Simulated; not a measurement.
Task: ZnF$_{2}$ (rutile, P4_2/mnm) is relaxed with the unnamed program at the PBE level (PAW). What lattice parameters of the conventional cell result?

Result: a = 4.801 Å, c = 3.175 Å.

Task: Give the free coordinates with the occupied sites.

Result: In one choice of origin and axes:

| atom | site | symmetry | x | y | z |
|---|---|---|---|---|---|
| Zn | 2a | m.mm | 0.0000 | 0.0000 | 0.0000 |
| F | 4f | m.2m | 0.3044 | 0.3044 | 0.0000 |

Task: Is it a metal or does it have a gap at this level?

Result: A gap of 3.52 eV.

Measured, for comparison: gap (eV) 7.50 [temperature not stated; as given in Dominik Kurzydłowski, Anna Oleksiak, Sharad Babu Pillai et al., Inorganic Chemistry (2020), arXiv:1912.01850] against 3.52; a (Å) 4.704 [room temperature; as given in Dominik Kurzydłowski, Anna Oleksiak, Sharad Babu Pillai et al., Inorganic Chemistry (2020), arXiv:1912.01850] against 4.801; c (Å) 3.134 [room temperature; as given in Dominik Kurzydłowski, Anna Oleksiak, Sharad Babu Pillai et al., Inorganic Chemistry (2020), arXiv:1912.01850] against 3.175. The calculation is for a static lattice.

The cell was relaxed with PBE under the symmetry of its start.

Potentials: the later of the program's two PAW sets.
